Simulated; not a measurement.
System: rock-salt MgSe. Method: LDA (PAW).

Settings: plane-wave cutoff 500 eV, 10×10×10 k mesh, gaussian smearing 0.02 eV, scalar-relativistic PAW data made under PBE.

Computed at the level's own relaxed cell.

Estimate the volume per atom, lattice constant a and band gap that the calculation returns.


* **volume per atom**: 19.60 Å³/atom
* **lattice constant a**: 5.392 Å
* **band gap**: 1.72 eV (on the SCF k mesh)

Measured, for comparison: equilibrium volume per atom 20.35 Å³/atom, lattice constant a 5.46 Å (room temperature, no zero-point or thermal correction; as tabulated in Lucero et al. (2012), arXiv:1111.4515). Computed (rounded) less measured: equilibrium volume per atom -3.7 %, lattice constant a -1.2 %. A static lattice is as a rule a little smaller and stiffer than an uncorrected measurement, which narrows the difference in the lattice constant a and would widen misses of the other sign.

Spin–orbit coupling is not included.

It cost roughly 9 core-seconds of CPU time.
